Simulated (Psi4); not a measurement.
# M06-2X/aug-cc-pVTZ run of H2O (water)

What is the vertical singlet–triplet gap of H2O (water) at M06-2X/aug-cc-pVTZ? 

Program for the calculation: Psi4 1.11.

1 further run of the same task is left out (it didn't finish).

**Experimental background.**

NIST CCCBDB quotes, for the gas: dipole moment 1.85 D.

The runs below are set against these values where they give the same quantity.

## (1) Starting point

The species is H2O (3 atoms), meant as a singlet with charge 0. As SMILES, `O`. The shape is that of a PBE0-D4/def2-TZVP optimisation.

Bond lengths: O1–H2 0.960 Å, O1–H3 0.960 Å. Angles: H2–O1–H3 105.1°.

## (2) Energy and gradient at M06-2X/aug-cc-pVTZ

File h2o.py:

```python
import psi4

psi4.set_memory('1600 MB')
psi4.set_num_threads(1)
psi4.core.set_output_file('psi4.out', False)

m = psi4.geometry("""
0 1
O
H 1 0.959561
H 1 0.959519 2 105.05009
symmetry c1
""")

options = {'basis': 'aug-cc-pVTZ', 'puream': True, 'e_convergence': 1e-09, 'd_convergence': 1e-08, 'scf_type': 'pk', 'dft_radial_points': 99, 'dft_spherical_points': 590}
psi4.set_options(options)

E = psi4.gradient('m06-2x', molecule=m)
print('gradient / Eh bohr^-1')
print(E.np.round(6))
```

Launch:

```console
$ python h2o.py
```

psi4.out:

```text
[...]
  Running in c1 symmetry.
[...]
  Nuclear repulsion =    9.171301060888933
[...]
  Multiplicity = 1
[...]
  Nalpha       = 5
  Nbeta        = 5
[...]
    Number of basis functions: 92
[...]
   @RKS iter   1:   -76.30160218379270   -3.20859e-01   6.56509e-03 DIIS/ADIIS
[...]
   @RKS iter   9:   -76.43010998016766   -4.14957e-12   2.04038e-09 DIIS
[...]
    Orbital Energies [Eh]
    ---------------------
    Doubly Occupied:
       1A    -19.628533     2A     -1.137630     3A     -0.611817
       4A     -0.476646     5A     -0.403557
[...]
  @RKS Final Energy:   -76.43010998016766
   => Energetics <=
    Nuclear Repulsion Energy =              9.1713010608889327
    One-Electron Energy =                -122.9808968035275143
    Two-Electron Energy =                  41.8572433360316580
    DFT Exchange-Correlation Energy =      -4.4777575735607424
    Empirical Dispersion Energy =           0.0000000000000000
    VV10 Nonlocal Energy =                  0.0000000000000000
    Total Energy =                        -76.4301099801676571
[...]
 Multipole Moments:
 ------------------------------------------------------------------------------------
     Multipole            Electronic (a.u.)      Nuclear  (a.u.)        Total (a.u.)
 ------------------------------------------------------------------------------------
 L = 1.  Multiply by 2.5417464519 to convert [e a0] to [Debye]
 Dipole X            :          0.1780621           -0.7711998           -0.5931376
 Dipole Y            :          0.1365246           -0.5912620           -0.4547374
 Dipole Z            :         -0.0000000            0.0000000           -0.0000000
 Magnitude           :                                                    0.7473944
[...]
  -Total Gradient:
     Atom            X                  Y                   Z
    ------   -----------------  -----------------  -----------------
       1        0.000585295165     0.000492865003     0.000000000000
       2       -0.000365283513    -0.000167525751    -0.000000000000
       3       -0.000214012421    -0.000320717138    -0.000000000000
[...]
```

Standard output:

```text
gradient / Eh bohr^-1
[[ 0.000585  0.000493  0.      ]
 [-0.000365 -0.000168 -0.      ]
 [-0.000214 -0.000321 -0.      ]]
```

It took 13 s on 1 thread of Intel Xeon 6975P-C (Granite Rapids), shared host; peak memory 0.93 GiB.

## (3) The triplet

File run_ase.py:

```python
import numpy as np
from ase.calculators.psi4 import Psi4
from ase import Atoms

atoms = Atoms(['O', 'H', 'H'], positions=[
    [-0.302700, 0.200200, -0.140600],
    [0.466500, 0.548400, 0.315300],
    [-0.163800, -0.748600, -0.174700],
])
calc = Psi4(atoms=atoms, method='m06-2x', basis='aug-cc-pVTZ', memory='1600MB', num_threads=1, charge=0, multiplicity=3, label='psi4-calc', reference='uks')
calc.psi4.set_options({'puream': True, 'e_convergence': 1e-09, 'd_convergence': 1e-08, 'scf_type': 'pk', 'dft_radial_points': 99, 'dft_spherical_points': 590, 'maxiter': 100})
atoms.calc = calc

forces = atoms.get_forces()
print(f'energy: {atoms.get_potential_energy():.6f} eV')
print('forces / eV A^-1')
print(np.round(forces, 5))
```

Launch:

```console
$ python run_ase.py
```

psi4-calc.dat:

```text
[...]
  Running in c1 symmetry.
[...]
  Nuclear repulsion =    9.171300754468179
[...]
  Multiplicity = 3
[...]
  Nalpha       = 6
  Nbeta        = 4
[...]
    Number of basis functions: 92
[...]
   @UKS iter   1:   -76.14612560726702   -1.65382e-01   1.89927e-03 ADIIS/DIIS
[...]
   @UKS iter  11:   -76.15937251961722   -6.89226e-12   3.19273e-09 DIIS
[...]
   @S^2 Observed:                2.002783623E+00
[...]
    Orbital Energies [Eh]
    ---------------------
    Alpha Occupied:
       1A    -19.880125     2A     -1.377539     3A     -0.803759
       4A     -0.692002     5A     -0.685782     6A     -0.159302
    Alpha Virtual:
       7A     -0.000017     8A      0.062688     9A      0.072989
      10A      0.088767    11A      0.095331    12A      0.144873
      13A      0.169822    14A      0.183510    15A      0.201869
      16A      0.216344    17A      0.311833    18A      0.320392
      19A      0.337555    20A      0.459053    21A      0.490699
      22A      0.528298    23A      0.548205    24A      0.567955
      25A      0.652631    26A      0.671790    27A      0.687680
[...]
  @UKS Final Energy:   -76.15937251961722
   => Energetics <=
    Nuclear Repulsion Energy =              9.1713007544681791
    One-Electron Energy =                -120.9001718936255685
    Two-Electron Energy =                  39.9451722776950930
    DFT Exchange-Correlation Energy =      -4.3756736581549385
    Empirical Dispersion Energy =           0.0000000000000000
    VV10 Nonlocal Energy =                  0.0000000000000000
    Total Energy =                        -76.1593725196172358
[...]
 Multipole Moments:
 ------------------------------------------------------------------------------------
     Multipole            Electronic (a.u.)      Nuclear  (a.u.)        Total (a.u.)
 ------------------------------------------------------------------------------------
 L = 1.  Multiply by 2.5417464519 to convert [e a0] to [Debye]
 Dipole X            :         -1.1961584            0.7557969           -0.4403614
 Dipole Y            :          0.7909578           -0.4998697            0.2910881
 Dipole Z            :         -0.5556174            0.3510573           -0.2045601
 Magnitude           :                                                    0.5661231
[...]
  -Total Gradient:
     Atom            X                  Y                   Z
    ------   -----------------  -----------------  -----------------
       1        0.077736810344    -0.051436973236     0.036104997646
       2       -0.067358961983    -0.032929201295    -0.040203717703
       3       -0.010374565072     0.084364015074     0.004100246485
[...]
```

The script printed:

```text
energy: -2072.402085 eV
forces / eV A^-1
[[-3.99739  2.645   -1.85659]
 [ 3.46374  1.69329  2.06736]
 [ 0.53348 -4.33817 -0.21084]]
```

Wall time 20 s (1 thread of Intel Xeon 6975P-C (Granite Rapids), shared host); peak memory 0.96 GiB.

## (4) Results

Level: M06-2X/aug-cc-pVTZ.

| quantity | value |
| --- | --- |
| singlet: total energy | -76.43011 Eh |
| singlet: dipole moment | 1.90 D |
| singlet: HOMO energy | -10.98 eV |
| singlet: LUMO energy | -0.29 eV |
| singlet: HOMO–LUMO gap | 10.69 eV |
| singlet: largest force on an atom | 0.039 eV/Å |
| triplet: total energy | -76.15937 Eh |
| triplet: dipole moment | 1.44 D |
| triplet: HOMO energy (highest over α and β) | -4.33 eV |
| triplet: ⟨S²⟩ | 2.003 |
| triplet: largest force on an atom | 5.140 eV/Å |
| vertical energy of the triplet above the singlet | 7.367 eV |

At this shape the triplet lies 7.37 eV (711 kJ/mol) above the singlet. At M06-2X/aug-cc-pVTZ: Experiment gives 1.85 D for the dipole moment (NIST CCCBDB), so the computed value is 0.05 D (2.7 %) too high.
